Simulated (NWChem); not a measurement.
# TDA-B3LYP/def2-SVP run of CH2F2 (difluoromethane)

We compute the vertical excitations of CH2F2 (difluoromethane). 

The results are computed with NWChem 7.3.0.

3 further runs of the same task are left out: 3 set aside as unsound or not needed.

**What was measured.**

From NIST CCCBDB, for the gas: dipole moment 1.97 D.

The runs below are set against these values where they give the same quantity.

## 1. The molecule

CH2F2: 5 atoms, total charge 0, spin state singlet. As SMILES, `FCF`. Geometry: relaxed at PBE0-D4/def2-TZVP.

Bond lengths: F1–C2 1.351 Å, C2–F3 1.351 Å, C2–H4 1.093 Å, C2–H5 1.094 Å. Angles: F1–C2–F3 108.6°, F1–C2–H4 108.8°, F1–C2–H5 108.8°, F3–C2–H4 108.8°, F3–C2–H5 108.8°, H4–C2–H5 113.0°.

## 2. The vertical excitations at TDA-B3LYP/def2-SVP

work.xyz

```xyz
5
CH2F2
F     -1.073300     0.191200     0.698300
C      0.010100    -0.016900    -0.082300
F      1.090500    -0.179200     0.713200
H     -0.142700    -0.932900    -0.659500
H      0.165300     0.864200    -0.711100
```

work.nw

```
start work
title "CH2F2"
memory total 2200 mb
charge 0

geometry noautosym nocenter noautoz
 load work.xyz
end

basis spherical bse
 * library def2-SVP
end

dft
 xc b3lyp
 grid fine
 convergence energy 0.001
 maxiter 100
 mulliken
 noprint "final vectors analysis"
end

tddft
 cis
 nroots 4
 notriplet
end

task tddft energy
```

Started as:

```bash
nwchem work.nw > work.out
```

Standard output:

```text
[...]
          Wavefunction type:  closed shell.
          No. of atoms     :     5
          No. of electrons :    26
[...]
          Charge           :     0
          Spin multiplicity:     1
[...]
          AO basis - number of functions:    52
[...]
              XC Information
              --------------
                         B3LYP Method XC Potential
                     Hartree-Fock (Exact) Exchange  0.200
                        Slater Exchange Functional  0.800 local
                    Becke 1988 Exchange Functional  0.720 non-local
              Lee-Yang-Parr Correlation Functional  0.810
                  VWN I RPA Correlation Functional  0.190 local
[...]
 d= 0,ls=0.0,diis     1   -238.7113579455 -3.16D+02  2.07D-02  7.81D-01     0.5
[...]
 d= 0,ls=0.0,diis     7   -238.7972095204 -5.64D-09  6.99D-07  1.13D-09     2.1
         Total DFT energy =     -238.797209520412
      One electron energy =     -484.730911564792
           Coulomb energy =      195.579012733245
    Exchange-Corr. energy =      -27.113526830891
 Nuclear repulsion energy =       77.468216142026
[...]
      Total Density - Mulliken Population Analysis
     ---------------------------------------------
    Atom       Charge   Shell Charges
 -----------   ------   -------------------------------------------------------
    1 F    9     9.24   1.99  1.13  0.78  3.36  1.96  0.01
    2 C    6     5.55   1.99  0.92  0.10  1.96  0.47  0.12
    3 F    9     9.24   1.99  1.13  0.78  3.36  1.97  0.01
    4 H    1     0.99   0.77  0.20  0.02
    5 H    1     0.99   0.77  0.20  0.02
[...]
  Root   1 singlet a              0.370180601 a.u.               10.0731 eV
[...]
     Dipole Oscillator Strength                    0.1532223626
[...]
     Total Oscillator Strength                     0.1532249091
[...]
  Root   2 singlet a              0.400805131 a.u.               10.9065 eV
[...]
  Root   3 singlet a              0.422031329 a.u.               11.4841 eV
[...]
     Dipole Oscillator Strength                    0.0671905020
[...]
     Total Oscillator Strength                     0.0671908376
[...]
  Root   4 singlet a              0.425930975 a.u.               11.5902 eV
[...]
     Dipole Oscillator Strength                    0.0086070743
[...]
     Total Oscillator Strength                     0.0086076263
[...]
```

Run time: 15 s. Hardware: 1 thread of Intel Xeon Platinum 8375C at 2.90GHz (Ice Lake), shared host; peak memory 0.11 GiB.

The roots found:

```
excited state  energy (eV)  strength      label
            1       10.073    0.1532  singlet a
            2       10.906    0.0000  singlet a
            3       11.484    0.0672  singlet a
            4       11.590    0.0086  singlet a
```

## 3. What came out

Level: TDA-B3LYP/def2-SVP.

```
                                               quantity          value
                      ground-state or mean-field energy  -238.79721 Eh
dipole moment (of the density that the program reports)         1.82 D
                       lowest singlet excitation energy       10.07 eV
```

**Reading.** The brightest of the 4 transitions from the ground state lies at 10.07 eV (123 nm, f = 0.153). The basis has no diffuse functions, so Rydberg states are missing or pushed up, and the true lowest state may lie lower. Experiment gives 1.97 D for the dipole moment (NIST CCCBDB), so the computed value is 0.15 D (8 %) too low.
